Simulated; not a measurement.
According to DFT-PBE with PAW potentials, MgSe in the rock salt structure (Fm-3m) relaxes to a = 5.508 Å. Mg has 6 nearest neighbours from 2.75 Å (octahedral); Se has 6 nearest neighbours from 2.75 Å (octahedral). Its formation energy from the elements is -1.24 eV/atom, with no fitted shifts.

It is gapped at this level: 1.77 eV (indirect). The valence maximum lies at Γ and the conduction minimum at X (3 equivalent valleys). The screened hybrid HSE06 puts the gap at 2.62 eV. Gap from PBE with spin–orbit coupling: 1.63 eV. Electrons at the band edge weigh 0.24, 0.24, 0.48 mₑ (principal values).

An equation-of-state fit gives a bulk modulus of 60.6 GPa. Bader charges are Mg +1.64, Se -1.64 e.

Measured, for comparison: a (Å) 5.460 [room temperature; as given in M J Lucero, T M Henderson, G E Scuseria, Journal of Physics Condensed Matter (2012), arXiv:1111.4515] against 5.508; ΔH_f (eV/atom) -1.52 [room temperature; 298 K; as given in Yubo Zhang, Daniil A. Kitchaev, Julia Yang et al., npj Computational Materials (2018), doi:10.1038/s41524-018-0065-z] against -1.24. The calculation is for a static lattice.

The cell was relaxed with PBE under the symmetry of its start. The references are the lowest solids computed at this level, not always the standard phases. Scalar-relativistic: spin–orbit coupling is off unless named, which matters more the heavier the elements.

Potentials: the later of the program's two PAW sets.
